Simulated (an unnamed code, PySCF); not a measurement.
# Bulk modulus B0 of grey tin (α-Sn): levels of theory against measurement

Reference value: 42.8 GPa (measured, 0 K value with the zero-point phonon effect removed; as tabulated in Mejia-Rodriguez and Trickey (2018), arXiv:1807.09216).

| level (code) | value (GPa) | cell (Å³/atom) |
|---|---|---|
| LDA (unnamed code) | 44.3 | 33.89 |
| PBE (unnamed code) | (withheld) | 36.85 |
| PBEsol-D3(BJ) (unnamed code) | 45.4 | 33.83 |
| r²SCAN-D4 (unnamed code) | 44.3 | 35.02 |
| B3LYP (VWN-RPA form) (unnamed code) | 36.4 | 37.15 |
| Hartree–Fock (unnamed code) | 51.4 | 36.02 |
| MP2 (PySCF) | (withheld) | 33.45 |

Question: Some entries are withheld; supply them.

Answer: 
- PBE (unnamed code), value (GPa): 35.1
- MP2 (PySCF), value (GPa): 47.4 ± 1

Errors against the reference: LDA +3.5 %, PBE -18.0 %, PBEsol-D3(BJ) +6.1 %, r²SCAN-D4 +3.5 %, B3LYP (VWN-RPA form) -15.0 %, Hartree–Fock +20 %, MP2 +10.7 %.

Once the reference is moved by up to 5.0 % (a margin picked here for doubts on the reference and the settings) and values within 1.7 % count as equal, the nearest can be LDA (+3.5 %), r²SCAN-D4 (+3.5 %), PBEsol-D3(BJ) (+6.1 %) or B3LYP (VWN-RPA form) (-15.0 %). By the same margin the farthest can be Hartree–Fock (+20 %) or PBE (-18.0 %).

A ± on a computed value is a rough bar: the spread of its extrapolation, a floor set from checks against published values, or a statistical error. Each level is taken at its own relaxed cell. Cutoffs and k meshes differ between the levels. The unnamed code's density-functional and Hartree–Fock values are scalar-relativistic unless marked +SOC, with PAW data made under PBE.

Differences are worked out from the printed values.
